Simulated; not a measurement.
# B2HF (quintet): from Hartree-Fock to the top rungs, def2-QZVPP

How much of the correlation energy of B2HF (quintet) does each wave-function method recover here?

Method: def2-QZVPP, core rule «outside noble gas», up to 3 orbitals frozen; program: unnamed code, Gaussian basis.

The runs, in order: UHF; ROHF; CCSD(T) on UHF.

2 further runs of the same task are left out: 2 set aside as unsound or not needed.

## 1. The system

The geometry is a PBE0/def2-TZVP stationary point (not a proven minimum) of the parent state, kept for this charge and spin.

4 atoms, charge 0, spin multiplicity 5.

Atoms are counted from 1 here; the program's logs count them from 0.

Bond lengths: B1–B2 1.633 Å, B2–F3 1.328 Å, B2–H4 1.205 Å. Angles: B1–B2–F3 125.5°, B1–B2–H4 114.3°, F3–B2–H4 120.2°.

As a file:

```xyz
4

B     0.0000   -0.2860    1.6155
B     0.0000    0.4445    0.1548
F     0.0000   -0.1777   -1.0181
H     0.0000    1.6488    0.2021
```

In the tables R marks a restricted open-shell determinant and U an unrestricted one; energies count from the table's Hartree-Fock row.

## 2. UHF

in.yaml reads:

```yaml
crystal:
  periodic: [false, false, false]
  atoms:
    - {symbol: B, position_ang: [0.000000, -0.285996, 1.615495]}
    - {symbol: B, position_ang: [0.000000, 0.444539, 0.154784]}
    - {symbol: F, position_ang: [0.000000, -0.177695, -1.018097]}
    - {symbol: H, position_ang: [0.000000, 1.648828, 0.202133]}
basis:
  gaussian: {orbitals: "def2-QZVPP.json"}
magnetization: {spin_polarized: true, initial_magnetization: 4}
hamiltonian: {xc: hf}
output: {orbitals: {seedname: orbitals}}
```

Launch:

```bash
$ dft run in.yaml --threads 1 --pin off --events-out ev --progress --plain --max-ram 2393MiB
```

What it wrote:

```text
Functional definition: HF
  name "HF"
  cite "Fock, Z. Phys. 61, 126 (1930) doi:10.1007/BF01340294"
  parent pbe
  exchange = exact_x
  correlation = 0
820 factors; their error is unknown
mean field evaluation 1: about -4057.1900 eV, gradient 1.4e1 eV
mean field evaluation 2: about -4059.4041 eV, gradient 6.6e0 eV
mean field evaluation 4: about -4060.4039 eV, gradient 3.2e0 eV
mean field evaluation 8: about -4060.9380 eV, gradient 5.2e-1 eV
mean field evaluation 16: about -4057.2096 eV, gradient 1.4e1 eV
mean field -4060.97054632 eV, -149.2379149527 hartree, gradient 1.2e-5 eV, S^2 6.009803; 0 other end points of the search recorded, 0 dependent functions left out
reference -4060.97054632 eV, -149.2379149527 hartree; 12, 8 occupied and 189, 193 virtual orbitals, 820 factors
Total energy: -4060.97054632 eV, -149.2379149527 hartree
```

Wall time 2.5 s (1 thread of Arm Neoverse V2, shared host); peak memory 0.3 GiB.

From the report: ⟨S²⟩ of the determinant 6.010 (pure quintet: 6.00).

## 3. ROHF

in.yaml, as its differences from that of step 2:

```diff
@@ -9,3 +9,3 @@
   gaussian: {orbitals: "def2-QZVPP.json"}
-magnetization: {spin_polarized: true, initial_magnetization: 4}
+magnetization: {spin_polarized: false, initial_magnetization: 4}
 hamiltonian: {xc: hf}
```

Same command.

What it wrote:

```text
Functional definition: HF
  name "HF"
  cite "Fock, Z. Phys. 61, 126 (1930) doi:10.1007/BF01340294"
  parent pbe
  exchange = exact_x
  correlation = 0
820 factors; their error is unknown
mean field evaluation 1: about -4057.6032 eV, gradient 2.1e1 eV
mean field evaluation 2: about -4059.6687 eV, gradient 1.4e1 eV
mean field evaluation 4: about -4060.4982 eV, gradient 2.3e0 eV
mean field evaluation 8: about -4060.8595 eV, gradient 1.7e-1 eV
mean field evaluation 16: about -4057.6230 eV, gradient 2.1e1 eV
mean field -4060.88205026 eV, -149.2346627824 hartree, gradient 2.6e-5 eV, S^2 6.000000; 0 other end points of the search recorded, 0 dependent functions left out
reference -4060.88205026 eV, -149.2346627824 hartree; 12, 8 occupied and 189, 193 virtual orbitals, 820 factors
Total energy: -4060.88205026 eV, -149.2346627824 hartree
```

Wall time 2.1 s (1 thread of Arm Neoverse V2, shared host); peak memory 0.3 GiB.

## 4. CCSD(T) on UHF

in.yaml, as its differences from that of step 3:

```diff
@@ -9,4 +9,3 @@
   gaussian: {orbitals: "def2-QZVPP.json"}
-magnetization: {spin_polarized: false, initial_magnetization: 4}
-hamiltonian: {xc: hf}
-output: {orbitals: {seedname: orbitals}}
+magnetization: {spin_polarized: true, initial_magnetization: 4}
+correlation: {method: ccsd_t, electrons: outside_noble_gas}
```

Launch:

```bash
$ dft run in.yaml --threads 4 --pin off --events-out ev --progress --plain --max-ram 9574MiB
```

What it wrote, cut to the lines that bear on the results:

```text
Functional definition: HF
  name "HF"
  cite "Fock, Z. Phys. 61, 126 (1930) doi:10.1007/BF01340294"
  parent pbe
[...]
1233 factors; integrals over basis functions are off by at most 9.4e-4 eV
[...]
mean field -4060.97060520 eV, -149.2379171164 hartree, gradient 2.9e-6 eV, S^2 6.009803; 1 other end points of the search recorded, 0 dependent functions left out
determinant -4060.97060520 eV, -149.2379171164 hartree, with singles and doubles -4072.34970009 eV, -149.6560911404 hartree
determinant -4057.69690437 eV, -149.1176108300 hartree, with singles and doubles -4069.23941292 eV, -149.5417901951 hartree
3 core orbitals not correlated: weight in the atoms' cores, before any rotation towards them, 1.000 or more for the frozen orbitals, at most 0.000 for the correlated occupied ones
reference -4060.97060520 eV, -149.2379171164 hartree; 9, 5 occupied and 189, 193 virtual orbitals, 1233 factors
second order -10.80527962 eV of doubles, -0.00000000 eV of singles
cycle   1  -11.23230716 eV  change    -1.3e0 eV  update   2.8e-2
[...]
cycle  11  -11.30066781 eV  change   -1.4e-5 eV  update   1.3e-5
perturbative correction -0.43530348 eV, -0.0159971079 hartree
Total energy: -4072.70657649 eV, -149.6692061064 hartree
```

Wall time 26 s (4 threads of Arm Neoverse V2, shared host); peak memory 4 GiB.

From the report: ⟨S²⟩ of the determinant 6.010 (pure quintet: 6.00); correlation -11.7360 eV; T1 0.038; largest double amplitude 0.06.

## 5. All levels against the top one

No level here is safe as a reference; UCCSD(T) serves as a yardstick only. 

Differences are taken before rounding.

```tsv
method	energy from the lowest RHF (meV)	from UCCSD(T) (meV)	time
RHF	0.0	+11824.5	
UHF	-88.6	+11736.0	
UMP2	-10893.8	+930.7	
UCCSD	-11389.2	+435.3	
UCCSD(T)	-11824.5	0	26 s
```

## 6. What came out

```
                     quantity        value
UCCSD(T) below the RHF energy  -11.8245 eV
           UMP2 from UCCSD(T)   +930.7 meV
```
